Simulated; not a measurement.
1T (CdI2-type) PtSe2: PBE at its full settings (plane-wave cutoff 520 eV, 12×12×8 k mesh (along the axes of the cell as run), Fermi–Dirac smearing 0.01 eV, scalar-relativistic PAW data made under PBE) and at cheaper ones, in a cell of 3 atoms with Γ-centred meshes.

| level and setting | equilibrium lattice constant a (Å) | c axis length (Å) | band gap (eV) |
|---|---|---|---|
| PBE | 3.752 | 6.475 | 0.81 |
| PBE (2×2×2 k mesh) | 3.766 | 7.739 | 1.10 |
| PBE (4×4×4 k mesh) | 3.784 | 5.316 | 0.00 |
| PBE (4×4×4 k mesh and 300 eV cutoff) | 3.783 | 5.319 | 0.00 |
| PBE (6×6×6 k mesh) | 3.753 | 6.514 | 0.82 |
| PBE (Fermi-Dirac smearing of 0.3 eV) | 3.791 | 5.308 | 0.00 |

Largest shifts from the full settings: lattice constant a about +1 % (PBE (Fermi-Dirac smearing of 0.3 eV)), against a difference of +0.7 % of the full result from the reference 3.727 Å (measured, temperature not stated, no zero-point or thermal correction; as tabulated in Björkman (2014), arXiv:1406.2436); lattice parameter c +19.5 % (PBE (2×2×2 k mesh)), against a difference of +28 % of the full result from the reference 5.074 Å (measured, temperature not stated, zero-point anharmonic expansion removed (computed with revB86b-DF2); no thermal correction; as tabulated in Björkman (2014), arXiv:1406.2436); band gap -0.81 eV (PBE (4×4×4 k mesh)).

Each row is at its own relaxed cell, so a gap follows the cell too. PBE hardly binds the layers, so the energy is very flat along c, and a cheap setting can send the relaxation to a quite different layer spacing. The rows with c near 5.3 Å have no gap, and those with c near 6.5 Å or longer have one. The jumps in the gap thus go with the spacing and don't show what a setting does to the gap at a fixed cell.

Band edges were searched off the SCF mesh.

Spin–orbit coupling is included only where a level's name says +SOC; with heavier elements it mostly lowers gaps and can invert bands. A gap of zero means that the bands touch or overlap. Density-functional gaps are differences of (generalised) Kohn–Sham levels.

Caveats: the cell comes from a level without a dispersion term, which matters for the spacing of layers, chains or molecules (PBE, PBE (2×2×2 k mesh), PBE (4×4×4 k mesh), PBE (4×4×4 k mesh and 300 eV cutoff), PBE (6×6×6 k mesh), PBE (Fermi-Dirac smearing of 0.3 eV)). The program's density-functional and Hartree–Fock values are scalar-relativistic unless marked +SOC, with PAW data made under PBE.

Run with cheap settings on purpose, which may leave them unconverged: PBE (2×2×2 k mesh), PBE (4×4×4 k mesh and 300 eV cutoff), PBE (4×4×4 k mesh), PBE (6×6×6 k mesh), PBE (Fermi-Dirac smearing of 0.3 eV).

The program is a quantum-chemistry and plane-wave code.
